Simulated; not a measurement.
# CHBe (doublet): PBE, BLYP, r2SCAN, B97M-V, PBE0, B3LYP, wB97M-V, B2PLYP over vertical spin and charge gaps, def2-QZVPP, part 2 of 3

Gaussian basis; def2-QZVPP, all electrons in the functionals, frozen cores in the correlation of double hybrids and RPA. The steps go on from the part before.

### Step 14. B97M-V, charge 0, doublet

The input, in.yaml:

```yaml
crystal:
  periodic: [false, false, false]
  atoms:
    - {symbol: C, position_ang: [0.000000, 0.000000, 0.180833]}
    - {symbol: Be, position_ang: [0.000000, 0.000000, -1.443367]}
    - {symbol: H, position_ang: [0.000000, 0.000000, 1.262533]}
basis:
  gaussian: {orbitals: "def2-QZVPP.json"}
magnetization: {spin_polarized: true, initial_magnetization: 1}
hamiltonian: {xc: {name: B97M-V}}
```

On the command line:

```sh
$ dft run in.yaml --threads 1 --pin off --events-out ev --progress --plain --max-ram 2393MiB
```

Log, shortened:

```text
Functional definition: B97M-V
  name "B97M-V"
  cite "Mardirossian & Head-Gordon, J. Chem. Phys. 142, 074111 (2015) doi:10.1063/1.4907719"
  cite "Becke, J. Chem. Phys. 107, 8554 (1997) doi:10.1063/1.475007"
  cite "Vydrov & Van Voorhis, J. Chem. Phys. 133, 244103 (2010) doi:10.1063/1.3521275"
  # Of w^i u^j: cxij and so on, Table III.
[...]
  gx(w, u) = cx00 + cx01*u + cx02*u^2 + (cx10 + cx11*u)*w
[...]
  gos(w, u) = cos00 + cos01*u + cos03*u^3 + cos10*w + cos32*w^3*u^2
[...]
      + integral(e_c_pw_mod_opposite_spin*gos(b97_w_opposite, b97_u_opposite)) + vv10(b, c)
397 factors; their error is unknown
[...]
mean field -1450.19305036 eV, -53.2936116247 hartree, gradient 9.6e-6 eV, S^2 1.757849; 7 other end points of the search recorded, 0 dependent functions left out
reference -1450.19310424 eV, -53.2936136045 hartree; 6, 5 occupied and 117, 118 virtual orbitals, 397 factors
Total energy: -1450.19310424 eV, -53.2936136045 hartree
```

Wall time 34 s (1 thread of Arm Neoverse V2, shared host).

From the report: ⟨S²⟩ of the determinant 1.758 (pure doublet: 0.75). The determinant is far from a pure spin state, so its energy mixes those of several spin states (harmless only where they are near-degenerate, as at dissociation).

### Step 15. B97M-V, charge 0, quartet

Changes to in.yaml since step 14:

```diff
@@ -8,3 +8,3 @@
   gaussian: {orbitals: "def2-QZVPP.json"}
-magnetization: {spin_polarized: true, initial_magnetization: 1}
+magnetization: {spin_polarized: true, initial_magnetization: 3}
 hamiltonian: {xc: {name: B97M-V}}
```

Launched as before.

Log, shortened:

```text
Functional definition: B97M-V
  name "B97M-V"
  cite "Mardirossian & Head-Gordon, J. Chem. Phys. 142, 074111 (2015) doi:10.1063/1.4907719"
  cite "Becke, J. Chem. Phys. 107, 8554 (1997) doi:10.1063/1.475007"
  cite "Vydrov & Van Voorhis, J. Chem. Phys. 133, 244103 (2010) doi:10.1063/1.3521275"
  # Of w^i u^j: cxij and so on, Table III.
[...]
  gx(w, u) = cx00 + cx01*u + cx02*u^2 + (cx10 + cx11*u)*w
[...]
  gos(w, u) = cos00 + cos01*u + cos03*u^3 + cos10*w + cos32*w^3*u^2
[...]
      + integral(e_c_pw_mod_opposite_spin*gos(b97_w_opposite, b97_u_opposite)) + vv10(b, c)
397 factors; their error is unknown
[...]
mean field -1450.48115514 eV, -53.3041992800 hartree, gradient 2.3e-5 eV, S^2 3.757253; 0 other end points of the search recorded, 0 dependent functions left out
reference -1450.48121537 eV, -53.3042014934 hartree; 7, 4 occupied and 116, 119 virtual orbitals, 397 factors
Total energy: -1450.48121537 eV, -53.3042014934 hartree
```

Wall time 9.5 s (1 thread of Arm Neoverse V2, shared host).

From the report: ⟨S²⟩ of the determinant 3.757 (pure quartet: 3.75).

From charge 0, doublet: -6.6 kcal/mol.

### Step 16. B97M-V, charge 1, singlet

Changes to in.yaml since step 15:

```diff
@@ -8,3 +8,4 @@
   gaussian: {orbitals: "def2-QZVPP.json"}
-magnetization: {spin_polarized: true, initial_magnetization: 3}
+total_charge: 1
+magnetization: {spin_polarized: true, initial_magnetization: 0}
 hamiltonian: {xc: {name: B97M-V}}
```

Launched as before.

Log, shortened:

```text
Functional definition: B97M-V
  name "B97M-V"
  cite "Mardirossian & Head-Gordon, J. Chem. Phys. 142, 074111 (2015) doi:10.1063/1.4907719"
  cite "Becke, J. Chem. Phys. 107, 8554 (1997) doi:10.1063/1.475007"
  cite "Vydrov & Van Voorhis, J. Chem. Phys. 133, 244103 (2010) doi:10.1063/1.3521275"
  # Of w^i u^j: cxij and so on, Table III.
[...]
  gx(w, u) = cx00 + cx01*u + cx02*u^2 + (cx10 + cx11*u)*w
[...]
  gos(w, u) = cos00 + cos01*u + cos03*u^3 + cos10*w + cos32*w^3*u^2
[...]
      + integral(e_c_pw_mod_opposite_spin*gos(b97_w_opposite, b97_u_opposite)) + vv10(b, c)
397 factors; their error is unknown
[...]
mean field -1442.07963489 eV, -52.9954491055 hartree, gradient 6.2e-5 eV, S^2 1.004614; 10 other end points of the search recorded, 0 dependent functions left out
reference -1442.07969350 eV, -52.9954512594 hartree; 5, 5 occupied and 118, 118 virtual orbitals, 397 factors
Total energy: -1442.07969350 eV, -52.9954512594 hartree
```

It took 34 s on 1 thread of Arm Neoverse V2, shared host; peak memory 0.25 GiB.

From the report: ⟨S²⟩ of the determinant 1.005 (pure singlet: 0.00). The determinant is far from a pure spin state, so its energy mixes those of several spin states (harmless only where they are near-degenerate, as at dissociation).

From charge 0, doublet: +187.1 kcal/mol.

### Step 17. B97M-V, charge 1, triplet

Changes to in.yaml since step 16:

```diff
@@ -9,3 +9,3 @@
 total_charge: 1
-magnetization: {spin_polarized: true, initial_magnetization: 0}
+magnetization: {spin_polarized: true, initial_magnetization: 2}
 hamiltonian: {xc: {name: B97M-V}}
```

The command is unchanged.

Log, shortened:

```text
Functional definition: B97M-V
  name "B97M-V"
  cite "Mardirossian & Head-Gordon, J. Chem. Phys. 142, 074111 (2015) doi:10.1063/1.4907719"
  cite "Becke, J. Chem. Phys. 107, 8554 (1997) doi:10.1063/1.475007"
  cite "Vydrov & Van Voorhis, J. Chem. Phys. 133, 244103 (2010) doi:10.1063/1.3521275"
  # Of w^i u^j: cxij and so on, Table III.
[...]
  gx(w, u) = cx00 + cx01*u + cx02*u^2 + (cx10 + cx11*u)*w
[...]
  gos(w, u) = cos00 + cos01*u + cos03*u^3 + cos10*w + cos32*w^3*u^2
[...]
      + integral(e_c_pw_mod_opposite_spin*gos(b97_w_opposite, b97_u_opposite)) + vv10(b, c)
397 factors; their error is unknown
[...]
mean field -1442.44667049 eV, -53.0089374151 hartree, gradient 1.7e-5 eV, S^2 2.007872; 4 other end points of the search recorded, 0 dependent functions left out
reference -1442.44673107 eV, -53.0089396414 hartree; 6, 4 occupied and 117, 119 virtual orbitals, 397 factors
Total energy: -1442.44673107 eV, -53.0089396414 hartree
```

It took 9 s on 1 thread of Arm Neoverse V2, shared host.

From the report: ⟨S²⟩ of the determinant 2.008 (pure triplet: 2.00).

From charge 0, doublet: +178.6 kcal/mol.

### Step 18. PBE0, charge 0, doublet

Changes to in.yaml since step 17:

```diff
@@ -8,4 +8,4 @@
   gaussian: {orbitals: "def2-QZVPP.json"}
-total_charge: 1
-magnetization: {spin_polarized: true, initial_magnetization: 2}
-hamiltonian: {xc: {name: B97M-V}}
+magnetization: {spin_polarized: true, initial_magnetization: 1}
+hamiltonian: {xc: {name: PBE0}}
+output: {orbitals: {seedname: orbitals}}
```

The command is unchanged.

Log, shortened:

```text
Functional definition: PBE0
  name "PBE0"
  cite "Adamo & Barone, J. Chem. Phys. 110, 6158 (1999) doi:10.1063/1.478522"
  cite "Perdew, Burke & Ernzerhof, Phys. Rev. Lett. 77, 3865 (1996) doi:10.1103/PhysRevLett.77.3865"
  parent pbe
[...]
397 factors; their error is unknown
[...]
mean field -1447.78460113 eV, -53.2051027480 hartree, gradient 2.3e-5 eV, S^2 1.756904; 4 other end points of the search recorded, 0 dependent functions left out
reference -1447.78463019 eV, -53.2051038160 hartree; 6, 5 occupied and 117, 118 virtual orbitals, 397 factors
Total energy: -1447.78463019 eV, -53.2051038160 hartree
```

Wall time 7.5 s (1 thread of Arm Neoverse V2, shared host).

From the report: ⟨S²⟩ of the determinant 1.757 (pure doublet: 0.75). The determinant is far from a pure spin state, so its energy mixes those of several spin states (harmless only where they are near-degenerate, as at dissociation).

### Step 19. PBE0, charge 0, quartet

Changes to in.yaml since step 18:

```diff
@@ -8,3 +8,3 @@
   gaussian: {orbitals: "def2-QZVPP.json"}
-magnetization: {spin_polarized: true, initial_magnetization: 1}
+magnetization: {spin_polarized: true, initial_magnetization: 3}
 hamiltonian: {xc: {name: PBE0}}
```

The command is unchanged.

Log, shortened:

```text
Functional definition: PBE0
  name "PBE0"
  cite "Adamo & Barone, J. Chem. Phys. 110, 6158 (1999) doi:10.1063/1.478522"
  cite "Perdew, Burke & Ernzerhof, Phys. Rev. Lett. 77, 3865 (1996) doi:10.1103/PhysRevLett.77.3865"
  parent pbe
[...]
397 factors; their error is unknown
[...]
mean field -1447.95395270 eV, -53.2113263033 hartree, gradient 1.5e-5 eV, S^2 3.756504; 0 other end points of the search recorded, 0 dependent functions left out
reference -1447.95398363 eV, -53.2113274398 hartree; 7, 4 occupied and 116, 119 virtual orbitals, 397 factors
Total energy: -1447.95398363 eV, -53.2113274398 hartree
```

Run time: 1.4 s. Hardware: 1 thread of Arm Neoverse V2, shared host.

From the report: ⟨S²⟩ of the determinant 3.757 (pure quartet: 3.75).

From charge 0, doublet: -3.9 kcal/mol.

### Step 20. PBE0, charge 1, singlet

Changes to in.yaml since step 19:

```diff
@@ -8,3 +8,4 @@
   gaussian: {orbitals: "def2-QZVPP.json"}
-magnetization: {spin_polarized: true, initial_magnetization: 3}
+total_charge: 1
+magnetization: {spin_polarized: true, initial_magnetization: 0}
 hamiltonian: {xc: {name: PBE0}}
```

Same command.

Log, shortened:

```text
Functional definition: PBE0
  name "PBE0"
  cite "Adamo & Barone, J. Chem. Phys. 110, 6158 (1999) doi:10.1063/1.478522"
  cite "Perdew, Burke & Ernzerhof, Phys. Rev. Lett. 77, 3865 (1996) doi:10.1103/PhysRevLett.77.3865"
  parent pbe
[...]
397 factors; their error is unknown
[...]
mean field -1439.32078406 eV, -52.8940632074 hartree, gradient 1.1e-5 eV, S^2 1.005671; 4 other end points of the search recorded, 0 dependent functions left out
reference -1439.32081426 eV, -52.8940643175 hartree; 5, 5 occupied and 118, 118 virtual orbitals, 397 factors
Total energy: -1439.32081426 eV, -52.8940643175 hartree
```

It took 4.9 s on 1 thread of Arm Neoverse V2, shared host.

From the report: ⟨S²⟩ of the determinant 1.006 (pure singlet: 0.00). The determinant is far from a pure spin state, so its energy mixes those of several spin states (harmless only where they are near-degenerate, as at dissociation).

From charge 0, doublet: +195.2 kcal/mol.

### Step 21. PBE0, charge 1, triplet

Changes to in.yaml since step 20:

```diff
@@ -9,3 +9,3 @@
 total_charge: 1
-magnetization: {spin_polarized: true, initial_magnetization: 0}
+magnetization: {spin_polarized: true, initial_magnetization: 2}
 hamiltonian: {xc: {name: PBE0}}
```

Same command.

Log, shortened:

```text
Functional definition: PBE0
  name "PBE0"
  cite "Adamo & Barone, J. Chem. Phys. 110, 6158 (1999) doi:10.1063/1.478522"
  cite "Perdew, Burke & Ernzerhof, Phys. Rev. Lett. 77, 3865 (1996) doi:10.1103/PhysRevLett.77.3865"
  parent pbe
[...]
397 factors; their error is unknown
[...]
mean field -1439.69068842 eV, -52.9076569421 hartree, gradient 1.0e-5 eV, S^2 2.006582; 1 other end points of the search recorded, 0 dependent functions left out
reference -1439.69072065 eV, -52.9076581263 hartree; 6, 4 occupied and 117, 119 virtual orbitals, 397 factors
Total energy: -1439.69072065 eV, -52.9076581263 hartree
```

Wall time 2.5 s (1 thread of Arm Neoverse V2, shared host).

From the report: ⟨S²⟩ of the determinant 2.007 (pure triplet: 2.00).

From charge 0, doublet: +186.7 kcal/mol.

### Step 22. B3LYP, charge 0, doublet

The input, in.yaml:

```yaml
crystal:
  periodic: [false, false, false]
  atoms:
    - {symbol: C, position_ang: [0.000000, 0.000000, 0.180833]}
    - {symbol: Be, position_ang: [0.000000, 0.000000, -1.443367]}
    - {symbol: H, position_ang: [0.000000, 0.000000, 1.262533]}
basis:
  gaussian: {orbitals: "def2-QZVPP.json"}
magnetization: {spin_polarized: true, initial_magnetization: 1}
hamiltonian: {xc: {name: B3LYP}}
```

Same command.

Log, shortened:

```text
Functional definition: B3LYP
  name "B3LYP"
  cite "Stephens, Devlin, Chabalowski & Frisch, J. Phys. Chem. 98, 11623 (1994) doi:10.1021/j100096a001"
  cite "Becke, Phys. Rev. A 38, 3098 (1988) doi:10.1103/PhysRevA.38.3098"
  cite "Lee, Yang & Parr, Phys. Rev. B 37, 785 (1988) doi:10.1103/PhysRevB.37.785"
  cite "Vosko, Wilk & Nusair, Can. J. Phys. 58, 1200 (1980) doi:10.1139/p80-159"
[...]
397 factors; their error is unknown
[...]
mean field -1450.11728434 eV, -53.2908272748 hartree, gradient 1.8e-5 eV, S^2 1.755138; 4 other end points of the search recorded, 0 dependent functions left out
reference -1450.11747487 eV, -53.2908342765 hartree; 6, 5 occupied and 117, 118 virtual orbitals, 397 factors
Total energy: -1450.11747487 eV, -53.2908342765 hartree
```

Wall time 8 s (1 thread of Arm Neoverse V2, shared host).

From the report: ⟨S²⟩ of the determinant 1.755 (pure doublet: 0.75). The determinant is far from a pure spin state, so its energy mixes those of several spin states (harmless only where they are near-degenerate, as at dissociation).

### Step 23. B3LYP, charge 0, quartet

Changes to in.yaml since step 22:

```diff
@@ -8,3 +8,3 @@
   gaussian: {orbitals: "def2-QZVPP.json"}
-magnetization: {spin_polarized: true, initial_magnetization: 1}
+magnetization: {spin_polarized: true, initial_magnetization: 3}
 hamiltonian: {xc: {name: B3LYP}}
```

The command is unchanged.

Log, shortened:

```text
Functional definition: B3LYP
  name "B3LYP"
  cite "Stephens, Devlin, Chabalowski & Frisch, J. Phys. Chem. 98, 11623 (1994) doi:10.1021/j100096a001"
  cite "Becke, Phys. Rev. A 38, 3098 (1988) doi:10.1103/PhysRevA.38.3098"
  cite "Lee, Yang & Parr, Phys. Rev. B 37, 785 (1988) doi:10.1103/PhysRevB.37.785"
  cite "Vosko, Wilk & Nusair, Can. J. Phys. 58, 1200 (1980) doi:10.1139/p80-159"
[...]
397 factors; their error is unknown
[...]
mean field -1450.24289638 eV, -53.2954434318 hartree, gradient 1.9e-5 eV, S^2 3.755277; 0 other end points of the search recorded, 0 dependent functions left out
reference -1450.24308860 eV, -53.2954504962 hartree; 7, 4 occupied and 116, 119 virtual orbitals, 397 factors
Total energy: -1450.24308860 eV, -53.2954504962 hartree
```

Wall time 1.4 s (1 thread of Arm Neoverse V2, shared host).

From the report: ⟨S²⟩ of the determinant 3.755 (pure quartet: 3.75).

From charge 0, doublet: -2.9 kcal/mol.

### Step 24. B3LYP, charge 1, singlet

Changes to in.yaml since step 23:

```diff
@@ -8,3 +8,4 @@
   gaussian: {orbitals: "def2-QZVPP.json"}
-magnetization: {spin_polarized: true, initial_magnetization: 3}
+total_charge: 1
+magnetization: {spin_polarized: true, initial_magnetization: 0}
 hamiltonian: {xc: {name: B3LYP}}
```

Launched as before.

Log, shortened:

```text
Functional definition: B3LYP
  name "B3LYP"
  cite "Stephens, Devlin, Chabalowski & Frisch, J. Phys. Chem. 98, 11623 (1994) doi:10.1021/j100096a001"
  cite "Becke, Phys. Rev. A 38, 3098 (1988) doi:10.1103/PhysRevA.38.3098"
  cite "Lee, Yang & Parr, Phys. Rev. B 37, 785 (1988) doi:10.1103/PhysRevB.37.785"
  cite "Vosko, Wilk & Nusair, Can. J. Phys. 58, 1200 (1980) doi:10.1139/p80-159"
[...]
397 factors; their error is unknown
[...]
mean field -1441.67455354 eV, -52.9805626406 hartree, gradient 1.3e-5 eV, S^2 1.004062; 5 other end points of the search recorded, 0 dependent functions left out
reference -1441.67475273 eV, -52.9805699607 hartree; 5, 5 occupied and 118, 118 virtual orbitals, 397 factors
Total energy: -1441.67475273 eV, -52.9805699607 hartree
```

It took 7.5 s on 1 thread of Arm Neoverse V2, shared host.

From the report: ⟨S²⟩ of the determinant 1.004 (pure singlet: 0.00). The determinant is far from a pure spin state, so its energy mixes those of several spin states (harmless only where they are near-degenerate, as at dissociation).

From charge 0, doublet: +194.7 kcal/mol.

### Step 25. B3LYP, charge 1, triplet

Changes to in.yaml since step 24:

```diff
@@ -9,3 +9,3 @@
 total_charge: 1
-magnetization: {spin_polarized: true, initial_magnetization: 0}
+magnetization: {spin_polarized: true, initial_magnetization: 2}
 hamiltonian: {xc: {name: B3LYP}}
```

Same command.

Log, shortened:

```text
Functional definition: B3LYP
  name "B3LYP"
  cite "Stephens, Devlin, Chabalowski & Frisch, J. Phys. Chem. 98, 11623 (1994) doi:10.1021/j100096a001"
  cite "Becke, Phys. Rev. A 38, 3098 (1988) doi:10.1103/PhysRevA.38.3098"
  cite "Lee, Yang & Parr, Phys. Rev. B 37, 785 (1988) doi:10.1103/PhysRevB.37.785"
  cite "Vosko, Wilk & Nusair, Can. J. Phys. 58, 1200 (1980) doi:10.1139/p80-159"
[...]
397 factors; their error is unknown
[...]
mean field -1441.97555585 eV, -52.9916242712 hartree, gradient 6.9e-5 eV, S^2 2.005072; 1 other end points of the search recorded, 0 dependent functions left out
reference -1441.97575464 eV, -52.9916315766 hartree; 6, 4 occupied and 117, 119 virtual orbitals, 397 factors
Total energy: -1441.97575464 eV, -52.9916315766 hartree
```

It took 2.5 s on 1 thread of Arm Neoverse V2, shared host.

From the report: ⟨S²⟩ of the determinant 2.005 (pure triplet: 2.00).

From charge 0, doublet: +187.8 kcal/mol.

[end of part 2 of 3]
